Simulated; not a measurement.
**AlH₃F (doublet): PBE, r2SCAN, PBE0 over a scan of the distance Al1–H4 along a hydrogen transfer, cc-pVDZ**

Aim: run AlH₃F (doublet) with these functionals over a scan of the distance Al1–H4 along a hydrogen transfer, and hold them against the top wave-function level at the same points.

Computed with an electronic-structure code, Gaussian basis. Level: cc-pVDZ, all electrons in the functionals.

Plan: PBE, r2SCAN, PBE0, at 1.475 Å; 1.586 Å; 1.632 Å; 1.677 Å; 1.723 Å; 1.769 Å; 1.815 Å; 1.860 Å; 1.906 Å.

19 further runs of the same task are left out: 9 for a known fault of the program, 8 that didn't finish, 2 set aside as unsound or not needed.

## (1) What is computed

The geometry derives from fragments relaxed apart (PBE0/def2-TZVP) and kept rigid, so it is no stationary point. A hydrogen atom is moved between rigid fragments.

5 atoms, charge 0, spin multiplicity 2.

Atoms are counted from 1 here; the program's logs count them from 0.

Bond lengths: Al1–H2 1.586 Å, Al1–H3 1.586 Å, Al1–H4 1.586 Å. Angles: H2–Al1–H3 120.0°, H2–Al1–H4 120.0°, H3–Al1–H4 120.0°.

No dispersion term is added.

The geometry shown and the zero of energy belong to the point 1.586 Å. The yardstick, UCCSDT(Q), and other wave-function levels (R restricted, U unrestricted, valence and pair active spaces) come from earlier runs.

## (2) PBE, 1.475 Å

File in.yaml:

```yaml
crystal:
  periodic: [false, false, false]
  atoms:
    - {symbol: Al, position_ang: [-1.085586, 0.000000, 0.000000]}
    - {symbol: H, position_ang: [-1.878510, 1.373384, 0.000000]}
    - {symbol: H, position_ang: [-1.878510, -1.373384, 0.000000]}
    - {symbol: H, position_ang: [0.389414, 0.000000, 0.000000]}
    - {symbol: F, position_ang: [1.720414, 0.000000, 0.000000]}
basis:
  gaussian: {orbitals: cc-pVDZ}
magnetization: {spin_polarized: true, initial_magnetization: 1}
hamiltonian: {xc: {name: PBE}}
output: {orbitals: {seedname: orbitals}}
```

Launch:

```bash
> dft run in.yaml --threads 1 --pin off --events-out ev --progress --plain --max-ram 2393MiB
```

Standard output:

```text
Functional definition: PBE
  name "PBE"
  cite "Perdew, Burke & Ernzerhof, Phys. Rev. Lett. 77, 3865 (1996) doi:10.1103/PhysRevLett.77.3865"
  parent pbe
  parameter kappa = 0.804
  parameter beta = 0.06672455060314922
  exchange = pbe_x(kappa = kappa, mu = beta*pi^2/3)
  correlation = pbe_c(beta = beta)
563 factors; their error is unknown
mean field evaluation 1: about -9350.9151 eV, gradient 2.0e1 eV
mean field evaluation 2: about -9298.3716 eV, gradient 1.0e2 eV
mean field evaluation 4: about -9352.5281 eV, gradient 5.2e0 eV
mean field evaluation 8: about -9352.6510 eV, gradient 6.1e-2 eV
mean field -9352.65102737 eV, -343.7035858012 hartree, gradient 3.4e-5 eV, S^2 0.751604; 0 other end points of the search recorded, 0 dependent functions left out
reference -9352.65106607 eV, -343.7035872235 hartree; 13, 12 occupied and 34, 35 virtual orbitals, 563 factors
Total energy: -9352.65106607 eV, -343.7035872235 hartree
```

It took 1.5 s on 1 thread of Arm Neoverse V1, shared host.

From the report: ⟨S²⟩ of the determinant 0.752 (pure doublet: 0.75).

## (3) PBE, 1.586 Å

File in.yaml:

```yaml
crystal:
  periodic: [false, false, false]
  atoms:
    - {symbol: Al, position_ang: [-1.087866, 0.000000, 0.000000]}
    - {symbol: H, position_ang: [-1.880790, 1.373384, 0.000000]}
    - {symbol: H, position_ang: [-1.880790, -1.373384, 0.000000]}
    - {symbol: H, position_ang: [0.497982, 0.000000, 0.000000]}
    - {symbol: F, position_ang: [1.718134, 0.000000, 0.000000]}
basis:
  gaussian: {orbitals: cc-pVDZ}
magnetization: {spin_polarized: true, initial_magnetization: 1}
hamiltonian: {xc: {name: PBE}}
output: {orbitals: {seedname: orbitals}}
```

Same command.

Standard output, cut to the lines that bear on the results:

```text
Functional definition: PBE
  name "PBE"
  cite "Perdew, Burke & Ernzerhof, Phys. Rev. Lett. 77, 3865 (1996) doi:10.1103/PhysRevLett.77.3865"
  parent pbe
[...]
563 factors; their error is unknown
[...]
mean field -9353.08398316 eV, -343.7194966332 hartree, gradient 5.2e-5 eV, S^2 0.751540; 0 other end points of the search recorded, 0 dependent functions left out
reference -9353.08402265 eV, -343.7194980845 hartree; 13, 12 occupied and 34, 35 virtual orbitals, 563 factors
Total energy: -9353.08402265 eV, -343.7194980845 hartree
```

Wall time 1.2 s (1 thread of Arm Neoverse V1, shared host).

From the report: ⟨S²⟩ of the determinant 0.752 (pure doublet: 0.75).

## (4) PBE, 1.632 Å

File in.yaml:

```yaml
crystal:
  periodic: [false, false, false]
  atoms:
    - {symbol: Al, position_ang: [-1.088815, 0.000000, 0.000000]}
    - {symbol: H, position_ang: [-1.881739, 1.373384, 0.000000]}
    - {symbol: H, position_ang: [-1.881739, -1.373384, 0.000000]}
    - {symbol: H, position_ang: [0.543185, 0.000000, 0.000000]}
    - {symbol: F, position_ang: [1.717185, 0.000000, 0.000000]}
basis:
  gaussian: {orbitals: cc-pVDZ}
magnetization: {spin_polarized: true, initial_magnetization: 1}
hamiltonian: {xc: {name: PBE}}
output: {orbitals: {seedname: orbitals}}
```

Launched as before.

Standard output, cut to the lines that bear on the results:

```text
Functional definition: PBE
  name "PBE"
  cite "Perdew, Burke & Ernzerhof, Phys. Rev. Lett. 77, 3865 (1996) doi:10.1103/PhysRevLett.77.3865"
  parent pbe
[...]
563 factors; their error is unknown
[...]
mean field -9353.23864331 eV, -343.7251802888 hartree, gradient 5.2e-5 eV, S^2 0.751482; 0 other end points of the search recorded, 0 dependent functions left out
reference -9353.23868320 eV, -343.7251817546 hartree; 13, 12 occupied and 34, 35 virtual orbitals, 563 factors
Total energy: -9353.23868320 eV, -343.7251817546 hartree
```

Wall time 1.3 s (1 thread of Arm Neoverse V1, shared host).

From the report: ⟨S²⟩ of the determinant 0.751 (pure doublet: 0.75).

From 1.586 Å: -0.155 eV.

## (5) PBE, 1.677 Å

File in.yaml:

```yaml
crystal:
  periodic: [false, false, false]
  atoms:
    - {symbol: Al, position_ang: [-1.089741, 0.000000, 0.000000]}
    - {symbol: H, position_ang: [-1.882664, 1.373384, 0.000000]}
    - {symbol: H, position_ang: [-1.882664, -1.373384, 0.000000]}
    - {symbol: H, position_ang: [0.587259, 0.000000, 0.000000]}
    - {symbol: F, position_ang: [1.716259, 0.000000, 0.000000]}
basis:
  gaussian: {orbitals: cc-pVDZ}
magnetization: {spin_polarized: true, initial_magnetization: 1}
hamiltonian: {xc: {name: PBE}}
output: {orbitals: {seedname: orbitals}}
```

Same command.

Standard output, cut to the lines that bear on the results:

```text
Functional definition: PBE
  name "PBE"
  cite "Perdew, Burke & Ernzerhof, Phys. Rev. Lett. 77, 3865 (1996) doi:10.1103/PhysRevLett.77.3865"
  parent pbe
[...]
563 factors; their error is unknown
[...]
mean field -9353.37737062 eV, -343.7302784234 hartree, gradient 4.9e-5 eV, S^2 0.751420; 0 other end points of the search recorded, 0 dependent functions left out
reference -9353.37741090 eV, -343.7302799036 hartree; 13, 12 occupied and 34, 35 virtual orbitals, 563 factors
Total energy: -9353.37741090 eV, -343.7302799036 hartree
```

It took 1.3 s on 1 thread of Arm Neoverse V1, shared host.

From the report: ⟨S²⟩ of the determinant 0.751 (pure doublet: 0.75).

From 1.586 Å: -0.293 eV.

## (6) PBE, 1.723 Å

File in.yaml:

```yaml
crystal:
  periodic: [false, false, false]
  atoms:
    - {symbol: Al, position_ang: [-1.090687, 0.000000, 0.000000]}
    - {symbol: H, position_ang: [-1.883611, 1.373384, 0.000000]}
    - {symbol: H, position_ang: [-1.883611, -1.373384, 0.000000]}
    - {symbol: H, position_ang: [0.632313, 0.000000, 0.000000]}
    - {symbol: F, position_ang: [1.715313, 0.000000, 0.000000]}
basis:
  gaussian: {orbitals: cc-pVDZ}
magnetization: {spin_polarized: true, initial_magnetization: 1}
hamiltonian: {xc: {name: PBE}}
output: {orbitals: {seedname: orbitals}}
```

Launched as before.

Standard output, cut to the lines that bear on the results:

```text
Functional definition: PBE
  name "PBE"
  cite "Perdew, Burke & Ernzerhof, Phys. Rev. Lett. 77, 3865 (1996) doi:10.1103/PhysRevLett.77.3865"
  parent pbe
[...]
563 factors; their error is unknown
[...]
mean field -9353.50354757 eV, -343.7349153409 hartree, gradient 5.4e-6 eV, S^2 0.751366; 0 other end points of the search recorded, 0 dependent functions left out
reference -9353.50358825 eV, -343.7349168356 hartree; 13, 12 occupied and 34, 35 virtual orbitals, 563 factors
Total energy: -9353.50358825 eV, -343.7349168356 hartree
```

Wall time 1.3 s (1 thread of Arm Neoverse V1, shared host).

From the report: ⟨S²⟩ of the determinant 0.751 (pure doublet: 0.75).

From 1.586 Å: -0.420 eV.

## (7) PBE, 1.769 Å

File in.yaml:

```yaml
crystal:
  periodic: [false, false, false]
  atoms:
    - {symbol: Al, position_ang: [-1.091633, 0.000000, 0.000000]}
    - {symbol: H, position_ang: [-1.884557, 1.373384, 0.000000]}
    - {symbol: H, position_ang: [-1.884557, -1.373384, 0.000000]}
    - {symbol: H, position_ang: [0.677367, 0.000000, 0.000000]}
    - {symbol: F, position_ang: [1.714367, 0.000000, 0.000000]}
basis:
  gaussian: {orbitals: cc-pVDZ}
magnetization: {spin_polarized: true, initial_magnetization: 1}
hamiltonian: {xc: {name: PBE}}
output: {orbitals: {seedname: orbitals}}
```

Same command.

Standard output, cut to the lines that bear on the results:

```text
Functional definition: PBE
  name "PBE"
  cite "Perdew, Burke & Ernzerhof, Phys. Rev. Lett. 77, 3865 (1996) doi:10.1103/PhysRevLett.77.3865"
  parent pbe
[...]
563 factors; their error is unknown
[...]
mean field -9353.60582708 eV, -343.7386740434 hartree, gradient 5.2e-6 eV, S^2 0.751327; 0 other end points of the search recorded, 0 dependent functions left out
reference -9353.60586812 eV, -343.7386755516 hartree; 13, 12 occupied and 34, 35 virtual orbitals, 563 factors
Total energy: -9353.60586812 eV, -343.7386755516 hartree
```

Run time: 1.3 s. Hardware: 1 thread of Arm Neoverse V1, shared host.

From the report: ⟨S²⟩ of the determinant 0.751 (pure doublet: 0.75).

From 1.586 Å: -0.522 eV.

## (8) PBE, 1.815 Å

File in.yaml:

```yaml
crystal:
  periodic: [false, false, false]
  atoms:
    - {symbol: Al, position_ang: [-1.092579, 0.000000, 0.000000]}
    - {symbol: H, position_ang: [-1.885503, 1.373384, 0.000000]}
    - {symbol: H, position_ang: [-1.885503, -1.373384, 0.000000]}
    - {symbol: H, position_ang: [0.722421, 0.000000, 0.000000]}
    - {symbol: F, position_ang: [1.713421, 0.000000, 0.000000]}
basis:
  gaussian: {orbitals: cc-pVDZ}
magnetization: {spin_polarized: true, initial_magnetization: 1}
hamiltonian: {xc: {name: PBE}}
output: {orbitals: {seedname: orbitals}}
```

Same command.

Standard output, cut to the lines that bear on the results:

```text
Functional definition: PBE
  name "PBE"
  cite "Perdew, Burke & Ernzerhof, Phys. Rev. Lett. 77, 3865 (1996) doi:10.1103/PhysRevLett.77.3865"
  parent pbe
[...]
563 factors; their error is unknown
[...]
mean field -9353.67021284 eV, -343.7410401766 hartree, gradient 2.0e-5 eV, S^2 0.751307; 0 other end points of the search recorded, 0 dependent functions left out
reference -9353.67025421 eV, -343.7410416969 hartree; 13, 12 occupied and 34, 35 virtual orbitals, 563 factors
Total energy: -9353.67025421 eV, -343.7410416969 hartree
```

Wall time 1.2 s (1 thread of Arm Neoverse V1, shared host).

From the report: ⟨S²⟩ of the determinant 0.751 (pure doublet: 0.75).

From 1.586 Å: -0.586 eV.

## (9) PBE, 1.860 Å

File in.yaml:

```yaml
crystal:
  periodic: [false, false, false]
  atoms:
    - {symbol: Al, position_ang: [-1.093505, 0.000000, 0.000000]}
    - {symbol: H, position_ang: [-1.886428, 1.373384, 0.000000]}
    - {symbol: H, position_ang: [-1.886428, -1.373384, 0.000000]}
    - {symbol: H, position_ang: [0.766495, 0.000000, 0.000000]}
    - {symbol: F, position_ang: [1.712495, 0.000000, 0.000000]}
basis:
  gaussian: {orbitals: cc-pVDZ}
magnetization: {spin_polarized: true, initial_magnetization: 1}
hamiltonian: {xc: {name: PBE}}
output: {orbitals: {seedname: orbitals}}
```

The command is unchanged.

Standard output, cut to the lines that bear on the results:

```text
Functional definition: PBE
  name "PBE"
  cite "Perdew, Burke & Ernzerhof, Phys. Rev. Lett. 77, 3865 (1996) doi:10.1103/PhysRevLett.77.3865"
  parent pbe
[...]
563 factors; their error is unknown
[...]
mean field -9353.67603400 eV, -343.7412541003 hartree, gradient 1.8e-5 eV, S^2 0.751301; 0 other end points of the search recorded, 0 dependent functions left out
reference -9353.67607565 eV, -343.7412556308 hartree; 13, 12 occupied and 34, 35 virtual orbitals, 563 factors
Total energy: -9353.67607565 eV, -343.7412556308 hartree
```

Wall time 1.2 s (1 thread of Arm Neoverse V1, shared host).

From the report: ⟨S²⟩ of the determinant 0.751 (pure doublet: 0.75).

From 1.586 Å: -0.592 eV.

## (10) PBE, 1.906 Å

File in.yaml:

```yaml
crystal:
  periodic: [false, false, false]
  atoms:
    - {symbol: Al, position_ang: [-1.094451, 0.000000, 0.000000]}
    - {symbol: H, position_ang: [-1.887375, 1.373384, 0.000000]}
    - {symbol: H, position_ang: [-1.887375, -1.373384, 0.000000]}
    - {symbol: H, position_ang: [0.811549, 0.000000, 0.000000]}
    - {symbol: F, position_ang: [1.711549, 0.000000, 0.000000]}
basis:
  gaussian: {orbitals: cc-pVDZ}
magnetization: {spin_polarized: true, initial_magnetization: 1}
hamiltonian: {xc: {name: PBE}}
output: {orbitals: {seedname: orbitals}}
```

Same command.

Standard output, cut to the lines that bear on the results:

```text
Functional definition: PBE
  name "PBE"
  cite "Perdew, Burke & Ernzerhof, Phys. Rev. Lett. 77, 3865 (1996) doi:10.1103/PhysRevLett.77.3865"
  parent pbe
[...]
563 factors; their error is unknown
[...]
mean field -9353.59328461 eV, -343.7382131161 hartree, gradient 1.5e-5 eV, S^2 0.751302; 0 other end points of the search recorded, 0 dependent functions left out
reference -9353.59332648 eV, -343.7382146551 hartree; 13, 12 occupied and 34, 35 virtual orbitals, 563 factors
Total energy: -9353.59332648 eV, -343.7382146551 hartree
```

It took 1.1 s on 1 thread of Arm Neoverse V1, shared host.

From the report: ⟨S²⟩ of the determinant 0.751 (pure doublet: 0.75).

From 1.586 Å: -0.509 eV.

## (11) r2SCAN, 1.475 Å

File in.yaml:

```yaml
crystal:
  periodic: [false, false, false]
  atoms:
    - {symbol: Al, position_ang: [-1.085586, 0.000000, 0.000000]}
    - {symbol: H, position_ang: [-1.878510, 1.373384, 0.000000]}
    - {symbol: H, position_ang: [-1.878510, -1.373384, 0.000000]}
    - {symbol: H, position_ang: [0.389414, 0.000000, 0.000000]}
    - {symbol: F, position_ang: [1.720414, 0.000000, 0.000000]}
basis:
  gaussian: {orbitals: cc-pVDZ}
magnetization: {spin_polarized: true, initial_magnetization: 1}
hamiltonian: {xc: {name: r2SCAN}}
output: {forces: true}
```

Launched as before.

Standard output:

```text
Functional definition: r2SCAN
  name "r2SCAN"
  cite "Furness, Kaplan, Ning, Perdew & Sun, J. Phys. Chem. Lett. 11, 8208 (2020) doi:10.1021/acs.jpclett.0c02405"
  cite "Furness, Kaplan, Ning, Perdew & Sun, J. Phys. Chem. Lett. 11, 9248 (2020) doi:10.1021/acs.jpclett.0c03077"
  parent r2scan
  parameter k0 = 0.174
  parameter k1 = 0.065
  parameter a1 = 4.9479
  exchange = r2scan_x(k0 = k0, k1 = k1, a1 = a1)
  correlation = r2scan_c
563 factors; their error is unknown
mean field evaluation 1: about -9355.6425 eV, gradient 2.0e1 eV
mean field evaluation 2: about -9329.9736 eV, gradient 8.1e1 eV
mean field evaluation 4: about -9357.2342 eV, gradient 3.1e0 eV
mean field evaluation 8: about -9357.2861 eV, gradient 3.4e-2 eV
mean field evaluation 16: about -9357.2550 eV, gradient 6.8e-5 eV
mean field -9357.25501868 eV, -343.8727793612 hartree, gradient 6.8e-5 eV, S^2 0.754482; 0 other end points of the search recorded, 0 dependent functions left out
the calculation of the forces begins
reference -9357.25503391 eV, -343.8727799209 hartree; 13, 12 occupied and 34, 35 virtual orbitals, 563 factors
Total energy: -9357.25503391 eV, -343.8727799209 hartree
Atom 0 at    -1.085586     0.000000     0.000000 Å, force    -3.307075     0.000000     0.000000 eV/Å
Atom 1 at    -1.878510     1.373384     0.000000 Å, force     0.060038     0.158257    -0.000000 eV/Å
Atom 2 at    -1.878510    -1.373384     0.000000 Å, force     0.060038    -0.158257    -0.000000 eV/Å
Atom 3 at     0.389414     0.000000     0.000000 Å, force     4.239384    -0.000000     0.000000 eV/Å
Atom 4 at     1.720414     0.000000     0.000000 Å, force    -1.052386    -0.000000    -0.000000 eV/Å
Dipole moment:    -0.495607     0.000000     0.000000 e Å
```

It took 3.4 s on 1 thread of Arm Neoverse V1, shared host.

From the report: ⟨S²⟩ of the determinant 0.754 (pure doublet: 0.75).

## (12) r2SCAN, 1.586 Å

File in.yaml:

```yaml
crystal:
  periodic: [false, false, false]
  atoms:
    - {symbol: Al, position_ang: [-1.087866, 0.000000, 0.000000]}
    - {symbol: H, position_ang: [-1.880790, 1.373384, 0.000000]}
    - {symbol: H, position_ang: [-1.880790, -1.373384, 0.000000]}
    - {symbol: H, position_ang: [0.497982, 0.000000, 0.000000]}
    - {symbol: F, position_ang: [1.718134, 0.000000, 0.000000]}
basis:
  gaussian: {orbitals: cc-pVDZ}
magnetization: {spin_polarized: true, initial_magnetization: 1}
hamiltonian: {xc: {name: r2SCAN}}
```

Launched as before.

Standard output, cut to the lines that bear on the results:

```text
Functional definition: r2SCAN
  name "r2SCAN"
  cite "Furness, Kaplan, Ning, Perdew & Sun, J. Phys. Chem. Lett. 11, 8208 (2020) doi:10.1021/acs.jpclett.0c02405"
  cite "Furness, Kaplan, Ning, Perdew & Sun, J. Phys. Chem. Lett. 11, 9248 (2020) doi:10.1021/acs.jpclett.0c03077"
  parent r2scan
[...]
563 factors; their error is unknown
[...]
mean field -9357.67085631 eV, -343.8880611124 hartree, gradient 6.7e-5 eV, S^2 0.754404; 0 other end points of the search recorded, 0 dependent functions left out
reference -9357.67087180 eV, -343.8880616816 hartree; 13, 12 occupied and 34, 35 virtual orbitals, 563 factors
Total energy: -9357.67087180 eV, -343.8880616816 hartree
```

Run time: 2.8 s. Hardware: 1 thread of Arm Neoverse V1, shared host.

From the report: ⟨S²⟩ of the determinant 0.754 (pure doublet: 0.75).

## (13) r2SCAN, 1.632 Å

File in.yaml:

```yaml
crystal:
  periodic: [false, false, false]
  atoms:
    - {symbol: Al, position_ang: [-1.088815, 0.000000, 0.000000]}
    - {symbol: H, position_ang: [-1.881739, 1.373384, 0.000000]}
    - {symbol: H, position_ang: [-1.881739, -1.373384, 0.000000]}
    - {symbol: H, position_ang: [0.543185, 0.000000, 0.000000]}
    - {symbol: F, position_ang: [1.717185, 0.000000, 0.000000]}
basis:
  gaussian: {orbitals: cc-pVDZ}
magnetization: {spin_polarized: true, initial_magnetization: 1}
hamiltonian: {xc: {name: r2SCAN}}
```

Launched as before.

Standard output, cut to the lines that bear on the results:

```text
Functional definition: r2SCAN
  name "r2SCAN"
  cite "Furness, Kaplan, Ning, Perdew & Sun, J. Phys. Chem. Lett. 11, 8208 (2020) doi:10.1021/acs.jpclett.0c02405"
  cite "Furness, Kaplan, Ning, Perdew & Sun, J. Phys. Chem. Lett. 11, 9248 (2020) doi:10.1021/acs.jpclett.0c03077"
  parent r2scan
[...]
563 factors; their error is unknown
[...]
mean field -9357.82429420 eV, -343.8936998506 hartree, gradient 6.3e-5 eV, S^2 0.754189; 0 other end points of the search recorded, 0 dependent functions left out
reference -9357.82430979 eV, -343.8937004238 hartree; 13, 12 occupied and 34, 35 virtual orbitals, 563 factors
Total energy: -9357.82430979 eV, -343.8937004238 hartree
```

Run time: 2.8 s. Hardware: 1 thread of Arm Neoverse V1, shared host.

From the report: ⟨S²⟩ of the determinant 0.754 (pure doublet: 0.75).

From 1.586 Å: -0.153 eV.

## (14) r2SCAN, 1.677 Å

File in.yaml:

```yaml
crystal:
  periodic: [false, false, false]
  atoms:
    - {symbol: Al, position_ang: [-1.089741, 0.000000, 0.000000]}
    - {symbol: H, position_ang: [-1.882664, 1.373384, 0.000000]}
    - {symbol: H, position_ang: [-1.882664, -1.373384, 0.000000]}
    - {symbol: H, position_ang: [0.587259, 0.000000, 0.000000]}
    - {symbol: F, position_ang: [1.716259, 0.000000, 0.000000]}
basis:
  gaussian: {orbitals: cc-pVDZ}
magnetization: {spin_polarized: true, initial_magnetization: 1}
hamiltonian: {xc: {name: r2SCAN}}
```

Same command.

Standard output, cut to the lines that bear on the results:

```text
Functional definition: r2SCAN
  name "r2SCAN"
  cite "Furness, Kaplan, Ning, Perdew & Sun, J. Phys. Chem. Lett. 11, 8208 (2020) doi:10.1021/acs.jpclett.0c02405"
  cite "Furness, Kaplan, Ning, Perdew & Sun, J. Phys. Chem. Lett. 11, 9248 (2020) doi:10.1021/acs.jpclett.0c03077"
  parent r2scan
[...]
563 factors; their error is unknown
[...]
mean field -9357.96662937 eV, -343.8989305719 hartree, gradient 5.0e-5 eV, S^2 0.753934; 0 other end points of the search recorded, 0 dependent functions left out
reference -9357.96664507 eV, -343.8989311487 hartree; 13, 12 occupied and 34, 35 virtual orbitals, 563 factors
Total energy: -9357.96664507 eV, -343.8989311487 hartree
```

Run time: 2.7 s. Hardware: 1 thread of Arm Neoverse V1, shared host.

From the report: ⟨S²⟩ of the determinant 0.754 (pure doublet: 0.75).

From 1.586 Å: -0.296 eV.

## (15) r2SCAN, 1.723 Å

File in.yaml:

```yaml
crystal:
  periodic: [false, false, false]
  atoms:
    - {symbol: Al, position_ang: [-1.090687, 0.000000, 0.000000]}
    - {symbol: H, position_ang: [-1.883611, 1.373384, 0.000000]}
    - {symbol: H, position_ang: [-1.883611, -1.373384, 0.000000]}
    - {symbol: H, position_ang: [0.632313, 0.000000, 0.000000]}
    - {symbol: F, position_ang: [1.715313, 0.000000, 0.000000]}
basis:
  gaussian: {orbitals: cc-pVDZ}
magnetization: {spin_polarized: true, initial_magnetization: 1}
hamiltonian: {xc: {name: r2SCAN}}
```

Launched as before.

Standard output, cut to the lines that bear on the results:

```text
Functional definition: r2SCAN
  name "r2SCAN"
  cite "Furness, Kaplan, Ning, Perdew & Sun, J. Phys. Chem. Lett. 11, 8208 (2020) doi:10.1021/acs.jpclett.0c02405"
  cite "Furness, Kaplan, Ning, Perdew & Sun, J. Phys. Chem. Lett. 11, 9248 (2020) doi:10.1021/acs.jpclett.0c03077"
  parent r2scan
[...]
563 factors; their error is unknown
[...]
mean field -9358.10141855 eV, -343.9038839829 hartree, gradient 4.8e-5 eV, S^2 0.753682; 0 other end points of the search recorded, 0 dependent functions left out
reference -9358.10143434 eV, -343.9038845631 hartree; 13, 12 occupied and 34, 35 virtual orbitals, 563 factors
Total energy: -9358.10143434 eV, -343.9038845631 hartree
```

Run time: 2.7 s. Hardware: 1 thread of Arm Neoverse V1, shared host.

From the report: ⟨S²⟩ of the determinant 0.754 (pure doublet: 0.75).

From 1.586 Å: -0.431 eV.

(Part 1 of 3 ends here.)
